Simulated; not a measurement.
**C₂H₆Al radical: single points with varied inputs**

Aim: run C₂H₆Al radical under a spread of inputs, and see what each costs and gives.

The runs use an electronic-structure code, Gaussian basis; the settings change from run to run.

**1. The relaxed structure**

An earlier PBE0-D4 in a triple-zeta def2 set relaxation fixed the geometry.

SMILES `C[CH2][AlH]`, 9 atoms, charge 0, spin multiplicity 2.

Atoms are counted from 1 here; the program's logs count them from 0.

Bond lengths: C1–C2 1.528 Å, C1–H4 1.093 Å, C1–H5 1.095 Å, C1–H6 1.093 Å, C2–Al3 1.978 Å, C2–H7 1.097 Å, C2–H8 1.098 Å, Al3–H9 1.612 Å. Angles: C2–C1–H4 111.7°, C2–C1–H5 112.0°, C2–C1–H6 111.7°, H4–C1–H5 107.2°, H4–C1–H6 106.7°, H5–C1–H6 107.2°, C1–C2–Al3 114.6°, C1–C2–H7 110.9°, C1–C2–H8 110.8°, Al3–C2–H7 108.0°, Al3–C2–H8 107.4°, H7–C2–H8 104.6°, C2–Al3–H9 117.9°.

**2. wB97X/def2-TZVPD**

This run has high accuracy.

Input file in.yaml:

```yaml
crystal:
  periodic: [false, false, false]
  atoms:
    - {symbol: C, position_ang: [-0.490130, 0.611037, -0.561229]}
    - {symbol: C, position_ang: [0.645145, -0.367693, -0.265242]}
    - {symbol: Al, position_ang: [0.594608, -1.165427, 1.544231]}
    - {symbol: H, position_ang: [-1.469099, 0.130647, -0.483488]}
    - {symbol: H, position_ang: [-0.415677, 1.032456, -1.569351]}
    - {symbol: H, position_ang: [-0.494883, 1.449087, 0.140685]}
    - {symbol: H, position_ang: [0.657384, -1.186172, -0.995897]}
    - {symbol: H, position_ang: [1.621465, 0.121050, -0.380966]}
    - {symbol: H, position_ang: [-0.560214, -0.671285, 2.554160]}
basis:
  gaussian: {orbitals: def2-TZVPD}
magnetization: {spin_polarized: true, initial_magnetization: 1}
hamiltonian: {xc: {name: wB97X}}
accuracy: high
```

Launch:

```
dft run in.yaml --threads 2 --pin off --events-out ev --progress --plain --max-ram 32768MiB --backend cpu
```

The log of the run:

```text
Functional definition: wB97X
  name "wB97X"
  cite "Chai & Head-Gordon, J. Chem. Phys. 128, 084106 (2008) doi:10.1063/1.2834918"
  cite "Becke, J. Chem. Phys. 107, 8554 (1997) doi:10.1063/1.475007"
  parameter omega = 0.3/bohr
  parameter cx = 0.157706
  parameter cx1 = 0.726479
  parameter cx2 = 1.04760
  parameter cx3 = -5.70635
  parameter cx4 = 13.2794
  parameter css1 = -4.33879
  parameter css2 = 18.2308
  parameter css3 = -31.7430
  parameter css4 = 17.2901
  parameter cos1 = 2.37031
  parameter cos2 = -11.3995
  parameter cos3 = 6.58405
  parameter cos4 = -3.78132
  # The coefficients of nought are those of the uniform gas.
  exchange = spin_sum(e_x_unif_sr(omega)*poly(b97_u_x, 1 - cx, cx1, cx2, cx3, cx4)) + cx*exact_x_sr(omega)
      + exact_x_lr(omega)
  correlation = spin_sum(e_c_pw_same_spin*poly(b97_u_same, 1, css1, css2, css3, css4))
      + integral(e_c_pw_opposite_spin*poly(b97_u_opposite, 1, cos1, cos2, cos3, cos4))
2880 factors; integrals over basis functions are off by at most 3.9e-9 eV
550 factors; integrals over basis functions are off by at most 1.8e-9 eV
mean field evaluation 1: about -8762.4567 eV, gradient 3.1e1 eV
mean field evaluation 2: about -8763.9549 eV, gradient 2.6e1 eV
mean field evaluation 4: about -8767.4151 eV, gradient 7.4e-1 eV
mean field evaluation 8: about -8767.4634 eV, gradient 1.3e-1 eV
mean field evaluation 16: about -8767.4639 eV, gradient 3.3e-4 eV
mean field evaluation 32: about -8767.4639 eV, gradient 9.5e-8 eV
mean field -8767.46394697 eV, -322.1983572506 hartree, gradient 9.5e-8 eV, S^2 0.752348; 0 other end points of the search recorded, 0 dependent functions left out
reference -8767.46394404 eV, -322.1983571429 hartree; 16, 15 occupied and 155, 156 virtual orbitals, 2880 factors
Total energy: -8767.46394404 eV, -322.1983571429 hartree
```

Run time: 42 s. Hardware: 2 threads of AMD EPYC 7R13, shared host; peak memory 1.5 GiB.

⟨S²⟩ 0.752.

**3. PBE-QIDH/6-31G**

Set apart from the defaults: atoms shaken by 0.08 Å.

Input file in.yaml:

```yaml
crystal:
  periodic: [false, false, false]
  atoms:
    - {symbol: C, position_ang: [-0.454254, 0.396305, -0.438014]}
    - {symbol: C, position_ang: [0.629355, -0.371885, -0.192818]}
    - {symbol: Al, position_ang: [0.557494, -1.111456, 1.526565]}
    - {symbol: H, position_ang: [-1.303351, 0.038008, -0.474812]}
    - {symbol: H, position_ang: [-0.448491, 1.020331, -1.628150]}
    - {symbol: H, position_ang: [-0.452760, 1.448788, 0.121184]}
    - {symbol: H, position_ang: [0.637015, -1.207204, -0.965073]}
    - {symbol: H, position_ang: [1.650870, 0.209248, -0.384836]}
    - {symbol: H, position_ang: [-0.649398, -0.750071, 2.434950]}
basis:
  gaussian: {orbitals: 6-31G}
magnetization: {spin_polarized: true, initial_magnetization: 1}
hamiltonian: {xc: {name: PBE-QIDH}}
output: {forces: true}
```

Launched as before.

The log of the run, cut to the lines that bear on the results:

```text
Functional definition: PBE-QIDH
  name "PBE-QIDH"
  cite "Brémond, Sancho-García, Pérez-Jiménez & Adamo, J. Chem. Phys. 141, 031101 (2014) doi:10.1063/1.4890314"
  cite "Perdew, Burke & Ernzerhof, Phys. Rev. Lett. 77, 3865 (1996) doi:10.1103/PhysRevLett.77.3865"
[...]
584 factors; integrals over basis functions are off by at most 1.9e-4 eV
[...]
mean field -8750.38001781 eV, -321.5705344339 hartree, gradient 3.8e-6 eV, S^2 0.751789; 0 other end points of the search recorded, 0 dependent functions left out
7 core orbitals not correlated: weight in the atoms' cores, before any rotation towards them, 1.000 or more for the frozen orbitals, at most 0.000 for the correlated occupied ones
reference -8750.38002978 eV, -321.5705348738 hartree; 9, 8 occupied and 27, 28 virtual orbitals, 584 factors
second order -6.66210250 eV of doubles, -0.00000000 eV of singles
[...]
Total energy: -8752.60073061 eV, -321.6521441241 hartree
Atom 0 at    -0.454254     0.396305    -0.438014 Å, force     3.169972    13.529323    -4.080045 eV/Å
Atom 1 at     0.629355    -0.371885    -0.192818 Å, force     7.140012    -3.152869    -2.141143 eV/Å
Atom 2 at     0.557494    -1.111456     1.526565 Å, force     1.130535    -1.350141     1.638124 eV/Å
Atom 3 at    -1.303351     0.038008    -0.474812 Å, force    -8.942908    -3.987031     0.285374 eV/Å
Atom 4 at    -0.448491     1.020331    -1.628150 Å, force     0.179718    -1.995396     2.792236 eV/Å
Atom 5 at    -0.452760     1.448788     0.121184 Å, force    -0.385790    -2.447770    -0.461895 eV/Å
Atom 6 at     0.637015    -1.207204    -0.965073 Å, force     0.535549     0.519441     0.915672 eV/Å
Atom 7 at     1.650870     0.209248    -0.384836 Å, force    -1.993222    -1.383058     0.514265 eV/Å
Atom 8 at    -0.649398    -0.750071     2.434950 Å, force    -0.833865     0.267501     0.537412 eV/Å
Dipole moment:     0.053175    -0.025118    -0.081896 e Å
```

It took 2.5 s on 2 threads of AMD EPYC 7R13, shared host.

Largest force 14.482 eV/Å, dipole 0.48 D, ⟨S²⟩ 0.752.

**4. LC-wPBE/def2-TZVPD**

This run has restricted open-shell orbitals, atoms shaken by 0.15 Å, the search for lower states set to full.

Input file in.yaml:

```yaml
crystal:
  periodic: [false, false, false]
  atoms:
    - {symbol: C, position_ang: [-0.602445, 0.550354, -0.593261]}
    - {symbol: C, position_ang: [0.854080, -0.356045, -0.554087]}
    - {symbol: Al, position_ang: [0.523158, -1.017680, 1.601095]}
    - {symbol: H, position_ang: [-1.371657, 0.013124, -0.768004]}
    - {symbol: H, position_ang: [-0.476500, 0.847364, -1.626806]}
    - {symbol: H, position_ang: [-0.464601, 1.356986, 0.223222]}
    - {symbol: H, position_ang: [0.781673, -1.168273, -1.010981]}
    - {symbol: H, position_ang: [1.666792, -0.075299, -0.355972]}
    - {symbol: H, position_ang: [-0.574275, -0.614454, 2.447441]}
basis:
  gaussian: {orbitals: def2-TZVPD}
magnetization: {spin_polarized: false, initial_magnetization: 1}
hamiltonian: {xc: {name: LC-wPBE}}
scf: {lower_state_search: full}
output: {forces: true}
```

Same command.

The log of the run, cut to the lines that bear on the results:

```text
Functional definition: LC-wPBE
  name "LC-wPBE"
  cite "Vydrov & Scuseria, J. Chem. Phys. 125, 234109 (2006) doi:10.1063/1.2409292"
  cite "Heyd & Scuseria, J. Chem. Phys. 120, 7274 (2004) doi:10.1063/1.1668634"
  cite "Ernzerhof & Perdew, J. Chem. Phys. 109, 3313 (1998) doi:10.1063/1.476928"
  cite "Perdew, Burke & Ernzerhof, Phys. Rev. Lett. 77, 3865 (1996) doi:10.1103/PhysRevLett.77.3865"
  parent pbe
[...]
918 factors; their error is unknown
502 factors; integrals over basis functions are off by at most 3.5e-5 eV
[...]
mean field -8760.39769125 eV, -321.9386771427 hartree, gradient 4.6e-5 eV, S^2 0.750000; 7 other end points of the search recorded, 0 dependent functions left out
[...]
reference -8760.39769126 eV, -321.9386771430 hartree; 16, 15 occupied and 155, 156 virtual orbitals, 918 factors
Total energy: -8760.39769126 eV, -321.9386771430 hartree
Atom 0 at    -0.602445     0.550354    -0.593261 Å, force    10.075674     3.375469     0.243622 eV/Å
Atom 1 at     0.854080    -0.356045    -0.554087 Å, force   -15.062911     1.565639     5.345196 eV/Å
Atom 2 at     0.523158    -1.017680     1.601095 Å, force     2.723558    -0.772272    -3.139169 eV/Å
Atom 3 at    -1.371657     0.013124    -0.768004 Å, force    -5.728192    -4.165686     0.646467 eV/Å
Atom 4 at    -0.476500     0.847364    -1.626806 Å, force    -0.007287     1.808621    -0.113900 eV/Å
Atom 5 at    -0.464601     1.356986     0.223222 Å, force    -1.205199    -1.253637    -1.777745 eV/Å
Atom 6 at     0.781673    -1.168273    -1.010981 Å, force    -0.511988    -6.948880    -4.509737 eV/Å
Atom 7 at     1.666792    -0.075299    -0.355972 Å, force    11.914244     5.461200     1.973300 eV/Å
Atom 8 at    -0.574275    -0.614454     2.447441 Å, force    -2.197899     0.929545     1.331966 eV/Å
Dipole moment:    -0.115084     0.046398    -0.057107 e Å
```

It took 16 s on 2 threads of AMD EPYC 7R13, shared host; peak memory 0.51 GiB.

Largest force 16.060 eV/Å, dipole 0.66 D.

**5. r2SCAN0/6-31G**

Set apart from the defaults: restricted open-shell orbitals, atoms shaken by 0.08 Å.

Input file in.yaml:

```yaml
crystal:
  periodic: [false, false, false]
  atoms:
    - {symbol: C, position_ang: [-0.550143, 0.554715, -0.475303]}
    - {symbol: C, position_ang: [0.660450, -0.270137, -0.286632]}
    - {symbol: Al, position_ang: [0.676861, -1.311896, 1.634209]}
    - {symbol: H, position_ang: [-1.480373, 0.140398, -0.548708]}
    - {symbol: H, position_ang: [-0.344904, 1.073968, -1.515520]}
    - {symbol: H, position_ang: [-0.528853, 1.433965, -0.007026]}
    - {symbol: H, position_ang: [0.652218, -1.199621, -0.993690]}
    - {symbol: H, position_ang: [1.612635, 0.102871, -0.415316]}
    - {symbol: H, position_ang: [-0.385355, -0.572290, 2.433400]}
basis:
  gaussian: {orbitals: 6-31G}
magnetization: {spin_polarized: false, initial_magnetization: 1}
hamiltonian: {xc: {name: r2SCAN0}}
output: {forces: true}
```

The command is unchanged.

The log of the run, cut to the lines that bear on the results:

```text
Functional definition: r2SCAN0
  name "r2SCAN0"
  cite "Bursch, Neugebauer, Ehlert & Grimme, J. Chem. Phys. 156, 134105 (2022) doi:10.1063/5.0086040"
  cite "Furness, Kaplan, Ning, Perdew & Sun, J. Phys. Chem. Lett. 11, 8208 (2020) doi:10.1021/acs.jpclett.0c02405"
  cite "Furness, Kaplan, Ning, Perdew & Sun, J. Phys. Chem. Lett. 11, 9248 (2020) doi:10.1021/acs.jpclett.0c03077"
  parent r2scan
[...]
584 factors; integrals over basis functions are off by at most 1.9e-4 eV
[...]
mean field -8762.27711159 eV, -322.0077445661 hartree, gradient 5.3e-5 eV, S^2 0.750000; 1 other end points of the search recorded, 0 dependent functions left out
[...]
reference -8762.27712307 eV, -322.0077449881 hartree; 16, 15 occupied and 27, 28 virtual orbitals, 584 factors
Total energy: -8762.27712307 eV, -322.0077449881 hartree
Atom 0 at    -0.550143     0.554715    -0.475303 Å, force     3.402340     0.954157    -5.196400 eV/Å
Atom 1 at     0.660450    -0.270137    -0.286632 Å, force    -1.408679    -5.662764     1.032059 eV/Å
Atom 2 at     0.676861    -1.311896     1.634209 Å, force     0.782424     0.458302    -2.095943 eV/Å
Atom 3 at    -1.480373     0.140398    -0.548708 Å, force    -2.276404    -1.493065     0.260049 eV/Å
Atom 4 at    -0.344904     1.073968    -1.515520 Å, force    -0.851102    -1.218254     0.885809 eV/Å
Atom 5 at    -0.528853     1.433965    -0.007026 Å, force    -0.350445     3.239385     3.368794 eV/Å
Atom 6 at     0.652218    -1.199621    -0.993690 Å, force    -0.099203     1.543172     0.919763 eV/Å
Atom 7 at     1.612635     0.102871    -0.415316 Å, force     1.927839     1.670675    -0.384669 eV/Å
Atom 8 at    -0.385355    -0.572290     2.433400 Å, force    -1.126770     0.508394     1.210537 eV/Å
Dipole moment:     0.082272    -0.048752    -0.043565 e Å
```

Wall time 2.3 s (2 threads of AMD EPYC 7R13, shared host).

Largest force 6.284 eV/Å, dipole 0.50 D.

(Continued in part 2 of 2.)
